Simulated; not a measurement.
**Data sheet: LaSe (DFT)**

LaSe:
```cif
data_La4Se4
_chemical_formula_sum 'Se4 La4'
_space_group_name_H-M_alt 'Fm-3m'
_space_group_IT_number 225
_space_group_name_Hall '-F 4 2 3'
_cell_length_a 6.01894
_cell_length_b 6.01894
_cell_length_c 6.01894
_cell_angle_alpha 90.000
_cell_angle_beta 90.000
_cell_angle_gamma 90.000
loop_
_atom_site_label
_atom_site_type_symbol
_atom_site_symmetry_multiplicity
_atom_site_Wyckoff_symbol
_atom_site_fract_x
_atom_site_fract_y
_atom_site_fract_z
_atom_site_occupancy
Se1 Se 4 b 0.50000 0.50000 0.50000 1
La1 La 4 a 0.00000 0.00000 0.00000 1
```
(The calculation used a cell of 2 atoms; values per cell refer to that cell.)

Space group Fm-3m (No. 225), rock salt; conventional cell a = b = c = 6.0189 Å, α = β = γ = 90.00°.

Method: the unnamed program at the PBEsol level (PAW). Structure relaxed to zero pressure with the same functional. Other levels are named where they apply.

Cell and energy:

- Volume per atom = 27.26 Å³
- Density = 6.64 g/cm³
- Formation energy from the elements (no fitted shifts) = -2.03 eV/atom

Electronic structure:

- Electronic character: metallic (no gap)
- Density of states at the Fermi level: 0.69 states/eV per atom (mean over ±0.08 eV)
- Gap with spin–orbit coupling: none (metallic)

Mechanics:

* **Bulk modulus (Birch–Murnaghan fit)**: 772 kbar
* **Pressure derivative B′**: 4.5
* **Elastic constants (relaxed ions, GPa)**: C11 = 194, C12 = 18.9, C44 = 16.3
* **Mechanical stability**: stable (all eigenvalues of C positive)
* **Hill bulk and shear moduli**: 77.2 and 34.4 GPa
* **Young's modulus**: 89.9 GPa
* **Poisson's ratio**: 0.31
* **Debye temperature from the elastic constants**: 252 K

Charges:

* **Bader charges**: Se -1.42, La +1.42 e

Measured values beside these (the calculation is for a static lattice, so differences also hold thermal and zero-point effects unless the basis says static lattice):

| quantity | measured | PBEsol | basis and source |
|---|---|---|---|
| ΔH_f (eV/atom) | -2.10 | -2.03 | room temperature; 298 K; as given in Amanda Wang, Ryan Kingsbury, Matthew McDermott et al., Scientific Reports (2021), doi:10.1038/s41598-021-94550-5 |

The workflow started from an entry of the Crystallography Open Database (COD). Whether it is the stable phase at ambient conditions was not checked. The PBEsol relaxation kept the symmetry of its start; whether a distortion lowers the energy is not shown. With an odd number of electrons in the cell and no spin polarisation, the count alone makes it a metal. As this level gives no gap, shear constants depend on the k-mesh and smearing (Fermi–Dirac, 0.1 eV here). The references are the lowest solids computed at this level, not always the standard phases. Spin–orbit coupling is left out wherever it is not named.

Potentials: the later of the program's two PAW sets.
